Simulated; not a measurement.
Given:

InAs:
```
CELL_PARAMETERS angstrom
      0.00000     3.01296     3.01296
      3.01296     0.00000     3.01296
      3.01296     3.01296     0.00000
ATOMIC_POSITIONS crystal
  As 0.75000 0.75000 0.75000
  In 0.00000 0.00000 0.00000
```

This is the LDA-relaxed structure.

**Question.** All from DFT-LDA with PAW potentials, unless another level is named. Give the Hill bulk and shear moduli.

**Answer.** 60.1 and 28.3 GPa.

**Question.** And the elastic constants (relaxed ions, GPa)?

**Answer.** C11 = 84.4, C12 = 47.9, C44 = 37.9.

**Question.** And the highest zone-centre frequency?

**Answer.** 215 cm⁻¹.

Space group F-43m (zinc blende). The cell was relaxed with LDA under the symmetry of its start; of distortions, only those at the zone centre were tested. The measured gap is 0.44 eV (E0, Γ; static lattice; as given in arXiv:2302.06325), which this level misses. As this level gives no gap, shear constants depend on the k-mesh and smearing (Fermi–Dirac, 0.1 eV here). As this level gives no gap, phonon frequencies hold no LO–TO term and depend on the k-mesh and smearing (Fermi–Dirac, 0.1 eV here).

Potentials: the later of the program's two PAW sets.
